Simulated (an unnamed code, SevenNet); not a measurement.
## Skutterudite CoSb3: properties by level of theory

Reference values: lattice constant a 9.037 Å (measured, room temperature, not corrected to a static lattice; as tabulated in Alexeev et al. (2016), arXiv:1601.07731); bulk modulus 95 ± 5 GPa (measured, room temperature, no zero-point or thermal correction, sources range from 85.0 to 95.0; as tabulated in Alexeev et al. (2016), arXiv:1601.07731).

```tsv
level (code)	equilibrium lattice constant a (Å)	bulk modulus B0 (GPa)
SevenNet-0 (SevenNet)	9.130	81.5
PBE (unnamed code)	9.117	84.7
PBEsol (unnamed code)	8.985	96.8
```

Differences from the reference values (errors of the level alone only where the reference is corrected to a static lattice):

```
level       lattice constant a (%)  bulk modulus (%)
----------  ----------------------  ----------------
SevenNet-0                   +1.03             -14.2
PBE                          +0.89             -10.8
PBEsol                       -0.58              +1.9
```

Nearest: lattice constant a, not ranked (reference at room or unstated temperature); bulk modulus, not ranked (reference at room or unstated temperature).

Machine-learned potentials (SevenNet-0) are trained on DFT data, which may include these solids.

The unnamed code's density-functional and Hartree–Fock values are scalar-relativistic unless marked +SOC, with PAW data made under PBE.

The crystal itself was run without spin with PBE, PBEsol.

Differences are worked out from the printed values.

The unnamed code is a quantum-chemistry and plane-wave program.
